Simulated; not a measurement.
**AlNH (doublet): PBE, BLYP, r2SCAN, B97M-V, PBE0, B3LYP, wB97M-V over vertical spin and charge gaps, def2-QZVPP**

Aim: run AlNH (doublet) with these functionals over vertical spin and charge gaps, and hold them against the top wave-function level at the same points.

Program: an electronic-structure code, Gaussian basis. Level of theory: def2-QZVPP, all electrons in the functionals. These are calculated values, not measurements.

Plan: PBE, BLYP, r2SCAN, B97M-V, PBE0, B3LYP, wB97M-V, at charge 0, doublet; charge 0, quartet; charge 1, singlet; charge 1, triplet.

2 further runs of the same task are left out: 2 set aside as unsound or not needed.

## Step 1: What is computed

The geometry is a PBE0/def2-TZVP stationary point (not a proven minimum).

3 atoms, charge 0, spin multiplicity 2.

Atoms are counted from 1 here; the program's logs count them from 0.

Bond lengths: Al1–N2 1.733 Å, Al1–H3 1.580 Å. Angles: N2–Al1–H3 180.0°.

No dispersion term is added; B97M-V, wB97M-V hold VV10 nonlocal correlation. B3LYP takes the VWN-RPA correlation.

The geometry shown and the zero of energy belong to the point charge 0, doublet. The yardstick, UCCSD(T), and other wave-function levels (R restricted, U unrestricted, valence and pair active spaces) come from earlier runs.

## Step 2: PBE, charge 0, doublet

File in.yaml:

```yaml
crystal:
  periodic: [false, false, false]
  atoms:
    - {symbol: Al, position_ang: [0.000000, 0.000000, 0.050833]}
    - {symbol: N, position_ang: [0.000000, 0.000000, -1.681761]}
    - {symbol: H, position_ang: [0.000000, 0.000000, 1.630928]}
basis:
  gaussian: {orbitals: "def2-QZVPP.json"}
magnetization: {spin_polarized: true, initial_magnetization: 1}
hamiltonian: {xc: {name: PBE}}
output: {orbitals: {seedname: orbitals}}
```

Command:

```
$ dft run in.yaml --threads 2 --pin off --events-out ev --progress --plain --max-ram 24576MiB --backend cuda --devices 0, --max-vram 18GiB
```

Output, cut to the lines that bear on the results:

```text
Functional definition: PBE
  name "PBE"
  cite "Perdew, Burke & Ernzerhof, Phys. Rev. Lett. 77, 3865 (1996) doi:10.1103/PhysRevLett.77.3865"
  parent pbe
[...]
583 factors; their error is unknown
[...]
mean field -8094.89292751 eV, -297.4818281704 hartree, gradient 7.8e-6 eV, S^2 0.759002; 4 other end points of the search recorded, 0 dependent functions left out
reference -8094.89297301 eV, -297.4818298428 hartree; 11, 10 occupied and 146, 147 virtual orbitals, 583 factors
Total energy: -8094.89297301 eV, -297.4818298428 hartree
```

It took 3.6 s on 1 × H100 (card shared with other runs) with 2 threads of AMD EPYC 7R13, shared host; peak host memory 0.79 GiB.

From the report: ⟨S²⟩ of the determinant 0.759 (pure doublet: 0.75).

## Step 3: PBE, charge 0, quartet

Changes to in.yaml since step 2:

```diff
@@ -8,3 +8,3 @@
   gaussian: {orbitals: "def2-QZVPP.json"}
-magnetization: {spin_polarized: true, initial_magnetization: 1}
+magnetization: {spin_polarized: true, initial_magnetization: 3}
 hamiltonian: {xc: {name: PBE}}
```

Launched as before.

Output, cut to the lines that bear on the results:

```text
Functional definition: PBE
  name "PBE"
  cite "Perdew, Burke & Ernzerhof, Phys. Rev. Lett. 77, 3865 (1996) doi:10.1103/PhysRevLett.77.3865"
  parent pbe
[...]
583 factors; their error is unknown
[...]
mean field -8092.30390352 eV, -297.3866832938 hartree, gradient 1.4e-5 eV, S^2 3.754450; 9 other end points of the search recorded, 0 dependent functions left out
reference -8092.30395077 eV, -297.3866850302 hartree; 12, 9 occupied and 145, 148 virtual orbitals, 583 factors
Total energy: -8092.30395077 eV, -297.3866850302 hartree
```

It took 15 s on 1 × H100 (card shared with other runs) with 2 threads of AMD EPYC 7R13, shared host; peak host memory 0.79 GiB.

From the report: ⟨S²⟩ of the determinant 3.754 (pure quartet: 3.75).

From charge 0, doublet: +59.7 kcal/mol.

## Step 4: PBE, charge 1, singlet

Changes to in.yaml since step 3:

```diff
@@ -8,3 +8,4 @@
   gaussian: {orbitals: "def2-QZVPP.json"}
-magnetization: {spin_polarized: true, initial_magnetization: 3}
+total_charge: 1
+magnetization: {spin_polarized: true, initial_magnetization: 0}
 hamiltonian: {xc: {name: PBE}}
```

Same command.

Output, cut to the lines that bear on the results:

```text
Functional definition: PBE
  name "PBE"
  cite "Perdew, Burke & Ernzerhof, Phys. Rev. Lett. 77, 3865 (1996) doi:10.1103/PhysRevLett.77.3865"
  parent pbe
[...]
583 factors; their error is unknown
[...]
mean field -8085.73647458 eV, -297.1453347316 hartree, gradient 6.6e-5 eV, S^2 1.003809; 13 other end points of the search recorded, 0 dependent functions left out
reference -8085.73651150 eV, -297.1453360885 hartree; 10, 10 occupied and 147, 147 virtual orbitals, 583 factors
Total energy: -8085.73651150 eV, -297.1453360885 hartree
```

Wall time 11 s (1 × H100 (card shared with other runs) with 2 threads of AMD EPYC 7R13, shared host); peak host memory 0.8 GiB.

From the report: ⟨S²⟩ of the determinant 1.004 (pure singlet: 0.00). The determinant is far from a pure spin state, so its energy mixes those of several spin states (harmless only where they are near-degenerate, as at dissociation).

From charge 0, doublet: +211.2 kcal/mol.

## Step 5: PBE, charge 1, triplet

Changes to in.yaml since step 4:

```diff
@@ -9,3 +9,3 @@
 total_charge: 1
-magnetization: {spin_polarized: true, initial_magnetization: 0}
+magnetization: {spin_polarized: true, initial_magnetization: 2}
 hamiltonian: {xc: {name: PBE}}
```

Launched as before.

Output, cut to the lines that bear on the results:

```text
Functional definition: PBE
  name "PBE"
  cite "Perdew, Burke & Ernzerhof, Phys. Rev. Lett. 77, 3865 (1996) doi:10.1103/PhysRevLett.77.3865"
  parent pbe
[...]
583 factors; their error is unknown
[...]
mean field -8086.21375112 eV, -297.1628743212 hartree, gradient 2.9e-5 eV, S^2 2.004188; 5 other end points of the search recorded, 0 dependent functions left out
reference -8086.21378882 eV, -297.1628757065 hartree; 11, 9 occupied and 146, 148 virtual orbitals, 583 factors
Total energy: -8086.21378882 eV, -297.1628757065 hartree
```

It took 9.5 s on 1 × H100 (card shared with other runs) with 2 threads of AMD EPYC 7R13, shared host; peak host memory 0.79 GiB.

From the report: ⟨S²⟩ of the determinant 2.004 (pure triplet: 2.00).

From charge 0, doublet: +200.1 kcal/mol.

## Step 6: BLYP, charge 0, doublet

File in.yaml:

```yaml
crystal:
  periodic: [false, false, false]
  atoms:
    - {symbol: Al, position_ang: [0.000000, 0.000000, 0.050833]}
    - {symbol: N, position_ang: [0.000000, 0.000000, -1.681761]}
    - {symbol: H, position_ang: [0.000000, 0.000000, 1.630928]}
basis:
  gaussian: {orbitals: "def2-QZVPP.json"}
magnetization: {spin_polarized: true, initial_magnetization: 1}
hamiltonian: {xc: {name: BLYP}}
```

The command is unchanged.

Output, cut to the lines that bear on the results:

```text
Functional definition: BLYP
  name "BLYP"
  cite "Becke, Phys. Rev. A 38, 3098 (1988) doi:10.1103/PhysRevA.38.3098"
  cite "Lee, Yang & Parr, Phys. Rev. B 37, 785 (1988) doi:10.1103/PhysRevB.37.785"
[...]
583 factors; their error is unknown
[...]
mean field -8100.43877292 eV, -297.6856342303 hartree, gradient 1.8e-5 eV, S^2 0.758432; 4 other end points of the search recorded, 0 dependent functions left out
reference -8100.43906531 eV, -297.6856449754 hartree; 11, 10 occupied and 146, 147 virtual orbitals, 583 factors
Total energy: -8100.43906531 eV, -297.6856449754 hartree
```

It took 7 s on 1 × H100 (card shared with other runs) with 2 threads of AMD EPYC 7R13, shared host; peak host memory 0.78 GiB.

From the report: ⟨S²⟩ of the determinant 0.758 (pure doublet: 0.75).

## Step 7: BLYP, charge 0, quartet

Changes to in.yaml since step 6:

```diff
@@ -8,3 +8,3 @@
   gaussian: {orbitals: "def2-QZVPP.json"}
-magnetization: {spin_polarized: true, initial_magnetization: 1}
+magnetization: {spin_polarized: true, initial_magnetization: 3}
 hamiltonian: {xc: {name: BLYP}}
```

The command is unchanged.

Output, cut to the lines that bear on the results:

```text
Functional definition: BLYP
  name "BLYP"
  cite "Becke, Phys. Rev. A 38, 3098 (1988) doi:10.1103/PhysRevA.38.3098"
  cite "Lee, Yang & Parr, Phys. Rev. B 37, 785 (1988) doi:10.1103/PhysRevB.37.785"
[...]
583 factors; their error is unknown
[...]
mean field -8097.80068982 eV, -297.5886864644 hartree, gradient 1.4e-5 eV, S^2 3.754642; 10 other end points of the search recorded, 0 dependent functions left out
reference -8097.80097726 eV, -297.5886970278 hartree; 12, 9 occupied and 145, 148 virtual orbitals, 583 factors
Total energy: -8097.80097726 eV, -297.5886970278 hartree
```

It took 20 s on 1 × H100 (card shared with other runs) with 2 threads of AMD EPYC 7R13, shared host; peak host memory 0.8 GiB.

From the report: ⟨S²⟩ of the determinant 3.755 (pure quartet: 3.75).

From charge 0, doublet: +60.8 kcal/mol.

## Step 8: BLYP, charge 1, singlet

Changes to in.yaml since step 7:

```diff
@@ -8,3 +8,4 @@
   gaussian: {orbitals: "def2-QZVPP.json"}
-magnetization: {spin_polarized: true, initial_magnetization: 3}
+total_charge: 1
+magnetization: {spin_polarized: true, initial_magnetization: 0}
 hamiltonian: {xc: {name: BLYP}}
```

The command is unchanged.

Output, cut to the lines that bear on the results:

```text
Functional definition: BLYP
  name "BLYP"
  cite "Becke, Phys. Rev. A 38, 3098 (1988) doi:10.1103/PhysRevA.38.3098"
  cite "Lee, Yang & Parr, Phys. Rev. B 37, 785 (1988) doi:10.1103/PhysRevB.37.785"
[...]
583 factors; their error is unknown
[...]
mean field -8091.39045070 eV, -297.3531145218 hartree, gradient 2.8e-6 eV, S^2 1.003109; 14 other end points of the search recorded, 0 dependent functions left out
reference -8091.39073365 eV, -297.3531249199 hartree; 10, 10 occupied and 147, 147 virtual orbitals, 583 factors
Total energy: -8091.39073365 eV, -297.3531249199 hartree
```

Run time: 17 s. Hardware: 1 × H100 (card shared with other runs) with 2 threads of AMD EPYC 7R13, shared host; peak host memory 0.79 GiB.

From the report: ⟨S²⟩ of the determinant 1.003 (pure singlet: 0.00). The determinant is far from a pure spin state, so its energy mixes those of several spin states (harmless only where they are near-degenerate, as at dissociation).

From charge 0, doublet: +208.7 kcal/mol.

## Step 9: BLYP, charge 1, triplet

Changes to in.yaml since step 8:

```diff
@@ -9,3 +9,3 @@
 total_charge: 1
-magnetization: {spin_polarized: true, initial_magnetization: 0}
+magnetization: {spin_polarized: true, initial_magnetization: 2}
 hamiltonian: {xc: {name: BLYP}}
```

Launched as before.

Output, cut to the lines that bear on the results:

```text
Functional definition: BLYP
  name "BLYP"
  cite "Becke, Phys. Rev. A 38, 3098 (1988) doi:10.1103/PhysRevA.38.3098"
  cite "Lee, Yang & Parr, Phys. Rev. B 37, 785 (1988) doi:10.1103/PhysRevB.37.785"
[...]
583 factors; their error is unknown
[...]
mean field -8091.81216977 eV, -297.3686124118 hartree, gradient 6.0e-5 eV, S^2 2.004318; 5 other end points of the search recorded, 0 dependent functions left out
reference -8091.81245394 eV, -297.3686228547 hartree; 11, 9 occupied and 146, 148 virtual orbitals, 583 factors
Total energy: -8091.81245394 eV, -297.3686228547 hartree
```

Wall time 11 s (1 × H100 (card shared with other runs) with 2 threads of AMD EPYC 7R13, shared host); peak host memory 0.78 GiB.

From the report: ⟨S²⟩ of the determinant 2.004 (pure triplet: 2.00).

From charge 0, doublet: +198.9 kcal/mol.

## Step 10: r2SCAN, charge 0, doublet

Changes to in.yaml since step 9:

```diff
@@ -8,4 +8,3 @@
   gaussian: {orbitals: "def2-QZVPP.json"}
-total_charge: 1
-magnetization: {spin_polarized: true, initial_magnetization: 2}
-hamiltonian: {xc: {name: BLYP}}
+magnetization: {spin_polarized: true, initial_magnetization: 1}
+hamiltonian: {xc: {name: r2SCAN}}
```

The command is unchanged.

Output, cut to the lines that bear on the results:

```text
Functional definition: r2SCAN
  name "r2SCAN"
  cite "Furness, Kaplan, Ning, Perdew & Sun, J. Phys. Chem. Lett. 11, 8208 (2020) doi:10.1021/acs.jpclett.0c02405"
  cite "Furness, Kaplan, Ning, Perdew & Sun, J. Phys. Chem. Lett. 11, 9248 (2020) doi:10.1021/acs.jpclett.0c03077"
  parent r2scan
[...]
583 factors; their error is unknown
[...]
mean field -8098.70368929 eV, -297.6218710828 hartree, gradient 4.8e-5 eV, S^2 0.770292; 4 other end points of the search recorded, 0 dependent functions left out
reference -8098.70370948 eV, -297.6218718248 hartree; 11, 10 occupied and 146, 147 virtual orbitals, 583 factors
Total energy: -8098.70370948 eV, -297.6218718248 hartree
```

Run time: 7 s. Hardware: 1 × H100 (card shared with other runs) with 2 threads of AMD EPYC 7R13, shared host; peak host memory 0.79 GiB.

From the report: ⟨S²⟩ of the determinant 0.770 (pure doublet: 0.75).

## Step 11: r2SCAN, charge 0, quartet

Changes to in.yaml since step 10:

```diff
@@ -8,3 +8,3 @@
   gaussian: {orbitals: "def2-QZVPP.json"}
-magnetization: {spin_polarized: true, initial_magnetization: 1}
+magnetization: {spin_polarized: true, initial_magnetization: 3}
 hamiltonian: {xc: {name: r2SCAN}}
```

The command is unchanged.

Output, cut to the lines that bear on the results:

```text
Functional definition: r2SCAN
  name "r2SCAN"
  cite "Furness, Kaplan, Ning, Perdew & Sun, J. Phys. Chem. Lett. 11, 8208 (2020) doi:10.1021/acs.jpclett.0c02405"
  cite "Furness, Kaplan, Ning, Perdew & Sun, J. Phys. Chem. Lett. 11, 9248 (2020) doi:10.1021/acs.jpclett.0c03077"
  parent r2scan
[...]
583 factors; their error is unknown
[...]
mean field -8096.25831402 eV, -297.5320051994 hartree, gradient 2.4e-6 eV, S^2 3.760818; 10 other end points of the search recorded, 0 dependent functions left out
reference -8096.25833254 eV, -297.5320058799 hartree; 12, 9 occupied and 145, 148 virtual orbitals, 583 factors
Total energy: -8096.25833254 eV, -297.5320058799 hartree
```

Wall time 16 s (1 × H100 (card shared with other runs) with 2 threads of AMD EPYC 7R13, shared host); peak host memory 0.82 GiB.

From the report: ⟨S²⟩ of the determinant 3.761 (pure quartet: 3.75).

From charge 0, doublet: +56.4 kcal/mol.

## Step 12: r2SCAN, charge 1, singlet

Changes to in.yaml since step 11:

```diff
@@ -8,3 +8,4 @@
   gaussian: {orbitals: "def2-QZVPP.json"}
-magnetization: {spin_polarized: true, initial_magnetization: 3}
+total_charge: 1
+magnetization: {spin_polarized: true, initial_magnetization: 0}
 hamiltonian: {xc: {name: r2SCAN}}
```

Launched as before.

Output, cut to the lines that bear on the results:

```text
Functional definition: r2SCAN
  name "r2SCAN"
  cite "Furness, Kaplan, Ning, Perdew & Sun, J. Phys. Chem. Lett. 11, 8208 (2020) doi:10.1021/acs.jpclett.0c02405"
  cite "Furness, Kaplan, Ning, Perdew & Sun, J. Phys. Chem. Lett. 11, 9248 (2020) doi:10.1021/acs.jpclett.0c03077"
  parent r2scan
[...]
583 factors; their error is unknown
[...]
mean field -8089.79781829 eV, -297.2945863604 hartree, gradient 1.0e-5 eV, S^2 1.007798; 9 other end points of the search recorded, 0 dependent functions left out
reference -8089.79783074 eV, -297.2945868180 hartree; 10, 10 occupied and 147, 147 virtual orbitals, 583 factors
Total energy: -8089.79783074 eV, -297.2945868180 hartree
```

It took 19 s on 1 × H100 (card shared with other runs) with 2 threads of AMD EPYC 7R13, shared host; peak host memory 0.81 GiB.

From the report: ⟨S²⟩ of the determinant 1.008 (pure singlet: 0.00). The determinant is far from a pure spin state, so its energy mixes those of several spin states (harmless only where they are near-degenerate, as at dissociation).

From charge 0, doublet: +205.4 kcal/mol.

## Step 13: r2SCAN, charge 1, triplet

Changes to in.yaml since step 12:

```diff
@@ -9,3 +9,3 @@
 total_charge: 1
-magnetization: {spin_polarized: true, initial_magnetization: 0}
+magnetization: {spin_polarized: true, initial_magnetization: 2}
 hamiltonian: {xc: {name: r2SCAN}}
```

Launched as before.

Output, cut to the lines that bear on the results:

```text
Functional definition: r2SCAN
  name "r2SCAN"
  cite "Furness, Kaplan, Ning, Perdew & Sun, J. Phys. Chem. Lett. 11, 8208 (2020) doi:10.1021/acs.jpclett.0c02405"
  cite "Furness, Kaplan, Ning, Perdew & Sun, J. Phys. Chem. Lett. 11, 9248 (2020) doi:10.1021/acs.jpclett.0c03077"
  parent r2scan
[...]
583 factors; their error is unknown
[...]
mean field -8090.18894074 eV, -297.3089598453 hartree, gradient 3.0e-5 eV, S^2 2.006578; 3 other end points of the search recorded, 0 dependent functions left out
reference -8090.18895334 eV, -297.3089603082 hartree; 11, 9 occupied and 146, 148 virtual orbitals, 583 factors
Total energy: -8090.18895334 eV, -297.3089603082 hartree
```

Run time: 12 s. Hardware: 1 × H100 (card shared with other runs) with 2 threads of AMD EPYC 7R13, shared host; peak host memory 0.8 GiB.

From the report: ⟨S²⟩ of the determinant 2.007 (pure triplet: 2.00).

From charge 0, doublet: +196.4 kcal/mol.

## Step 14: B97M-V, charge 0, doublet

Changes to in.yaml since step 13:

```diff
@@ -8,4 +8,3 @@
   gaussian: {orbitals: "def2-QZVPP.json"}
-total_charge: 1
-magnetization: {spin_polarized: true, initial_magnetization: 2}
-hamiltonian: {xc: {name: r2SCAN}}
+magnetization: {spin_polarized: true, initial_magnetization: 1}
+hamiltonian: {xc: {name: B97M-V}}
```

Launched as before.

Output, cut to the lines that bear on the results:

```text
Functional definition: B97M-V
  name "B97M-V"
  cite "Mardirossian & Head-Gordon, J. Chem. Phys. 142, 074111 (2015) doi:10.1063/1.4907719"
  cite "Becke, J. Chem. Phys. 107, 8554 (1997) doi:10.1063/1.475007"
  cite "Vydrov & Van Voorhis, J. Chem. Phys. 133, 244103 (2010) doi:10.1063/1.3521275"
  # Of w^i u^j: cxij and so on, Table III.
[...]
  gx(w, u) = cx00 + cx01*u + cx02*u^2 + (cx10 + cx11*u)*w
[...]
  gos(w, u) = cos00 + cos01*u + cos03*u^3 + cos10*w + cos32*w^3*u^2
[...]
      + integral(e_c_pw_mod_opposite_spin*gos(b97_w_opposite, b97_u_opposite)) + vv10(b, c)
583 factors; their error is unknown
[...]
mean field -8098.49715946 eV, -297.6142812516 hartree, gradient 8.4e-5 eV, S^2 0.767686; 4 other end points of the search recorded, 0 dependent functions left out
reference -8098.49722611 eV, -297.6142837010 hartree; 11, 10 occupied and 146, 147 virtual orbitals, 583 factors
Total energy: -8098.49722611 eV, -297.6142837010 hartree
```

Run time: 13 s. Hardware: 1 × H100 (card shared with other runs) with 2 threads of AMD EPYC 7R13, shared host; peak host memory 0.83 GiB.

From the report: ⟨S²⟩ of the determinant 0.768 (pure doublet: 0.75).

## Step 15: B97M-V, charge 0, quartet

Changes to in.yaml since step 14:

```diff
@@ -8,3 +8,3 @@
   gaussian: {orbitals: "def2-QZVPP.json"}
-magnetization: {spin_polarized: true, initial_magnetization: 1}
+magnetization: {spin_polarized: true, initial_magnetization: 3}
 hamiltonian: {xc: {name: B97M-V}}
```

The command is unchanged.

Output, cut to the lines that bear on the results:

```text
Functional definition: B97M-V
  name "B97M-V"
  cite "Mardirossian & Head-Gordon, J. Chem. Phys. 142, 074111 (2015) doi:10.1063/1.4907719"
  cite "Becke, J. Chem. Phys. 107, 8554 (1997) doi:10.1063/1.475007"
  cite "Vydrov & Van Voorhis, J. Chem. Phys. 133, 244103 (2010) doi:10.1063/1.3521275"
  # Of w^i u^j: cxij and so on, Table III.
[...]
  gx(w, u) = cx00 + cx01*u + cx02*u^2 + (cx10 + cx11*u)*w
[...]
  gos(w, u) = cos00 + cos01*u + cos03*u^3 + cos10*w + cos32*w^3*u^2
[...]
      + integral(e_c_pw_mod_opposite_spin*gos(b97_w_opposite, b97_u_opposite)) + vv10(b, c)
583 factors; their error is unknown
[...]
mean field -8096.08382750 eV, -297.5255929380 hartree, gradient 1.0e-5 eV, S^2 3.757196; 10 other end points of the search recorded, 0 dependent functions left out
reference -8096.08389384 eV, -297.5255953758 hartree; 12, 9 occupied and 145, 148 virtual orbitals, 583 factors
Total energy: -8096.08389384 eV, -297.5255953758 hartree
```

Run time: 17 s. Hardware: 1 × H100 (card shared with other runs) with 2 threads of AMD EPYC 7R13, shared host; peak host memory 0.87 GiB.

From the report: ⟨S²⟩ of the determinant 3.757 (pure quartet: 3.75).

From charge 0, doublet: +55.7 kcal/mol.

## Step 16: B97M-V, charge 1, singlet

Changes to in.yaml since step 15:

```diff
@@ -8,3 +8,4 @@
   gaussian: {orbitals: "def2-QZVPP.json"}
-magnetization: {spin_polarized: true, initial_magnetization: 3}
+total_charge: 1
+magnetization: {spin_polarized: true, initial_magnetization: 0}
 hamiltonian: {xc: {name: B97M-V}}
```

Same command.

Output, cut to the lines that bear on the results:

```text
Functional definition: B97M-V
  name "B97M-V"
  cite "Mardirossian & Head-Gordon, J. Chem. Phys. 142, 074111 (2015) doi:10.1063/1.4907719"
  cite "Becke, J. Chem. Phys. 107, 8554 (1997) doi:10.1063/1.475007"
  cite "Vydrov & Van Voorhis, J. Chem. Phys. 133, 244103 (2010) doi:10.1063/1.3521275"
  # Of w^i u^j: cxij and so on, Table III.
[...]
  gx(w, u) = cx00 + cx01*u + cx02*u^2 + (cx10 + cx11*u)*w
[...]
  gos(w, u) = cos00 + cos01*u + cos03*u^3 + cos10*w + cos32*w^3*u^2
[...]
      + integral(e_c_pw_mod_opposite_spin*gos(b97_w_opposite, b97_u_opposite)) + vv10(b, c)
583 factors; their error is unknown
[...]
mean field -8089.44399581 eV, -297.2815836241 hartree, gradient 1.0e-5 eV, S^2 1.005033; 9 other end points of the search recorded, 0 dependent functions left out
reference -8089.44404701 eV, -297.2815855057 hartree; 10, 10 occupied and 147, 147 virtual orbitals, 583 factors
Total energy: -8089.44404701 eV, -297.2815855057 hartree
```

Wall time 25 s (1 × H100 (card shared with other runs) with 2 threads of AMD EPYC 7R13, shared host); peak host memory 0.86 GiB.

From the report: ⟨S²⟩ of the determinant 1.005 (pure singlet: 0.00). The determinant is far from a pure spin state, so its energy mixes those of several spin states (harmless only where they are near-degenerate, as at dissociation).

From charge 0, doublet: +208.8 kcal/mol.

(Part 1 of 2 ends here.)
